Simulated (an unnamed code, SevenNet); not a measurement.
## 1T (CdI2-type) ZrS₂: properties by level of theory

Reference values: lattice constant a 3.662 Å (measured, temperature not stated, not corrected to a static lattice; as tabulated in Björkman (2014), arXiv:1406.2436); lattice parameter c 5.805 Å (measured, temperature not stated, zero-point anharmonic expansion removed (computed with revB86b-DF2); no thermal correction; as tabulated in Björkman (2014), arXiv:1406.2436).

```json
[
 {"level (code)": "SevenNet-l3i5", "equilibrium lattice constant a (Å)": "(withheld)", "c axis length (Å)": "6.583"},
 {"level (code)": "LDA (unnamed code)", "equilibrium lattice constant a (Å)": "3.595", "c axis length (Å)": "5.653"},
 {"level (code)": "PBE-D4 (unnamed code)", "equilibrium lattice constant a (Å)": "3.648", "c axis length (Å)": "5.821"},
 {"level (code)": "rVV10 (unnamed code)", "equilibrium lattice constant a (Å)": "3.702", "c axis length (Å)": "(withheld)"},
 {"level (code)": "HSE06 (unnamed code)", "equilibrium lattice constant a (Å)": "3.677", "c axis length (Å)": "6.563"}
]
```

Task: Complete the blanks.

Result: 
- SevenNet-l3i5, equilibrium lattice constant a (Å): 3.693
- rVV10 (unnamed code), c axis length (Å): 5.830

Differences from the reference values (errors of the level alone only where the reference is corrected to a static lattice):

```csv
level,lattice constant a (%),lattice parameter c (%)
SevenNet-l3i5,+0.85,+13.4
LDA,-1.83,-2.62
PBE-D4,-0.38,+0.28
rVV10,+1.09,+0.43
HSE06,+0.41,+13.1
```

Nearest: lattice constant a, not ranked (reference at room or unstated temperature); lattice parameter c, not ranked (reference at room or unstated temperature).

Machine-learned potentials (SevenNet-l3i5) are trained on DFT data: a solid inside that data is no test of them.

Caveats: LDA has no dispersion term either, though it tends to give short spacings of layers, chains or molecules (LDA); the cell comes from a level without a dispersion term, which matters for the spacing of layers, chains or molecules (HSE06). The unnamed code's density-functional and Hartree–Fock values are scalar-relativistic unless marked +SOC, with PAW data made under PBE.

Differences are worked out from the printed values.
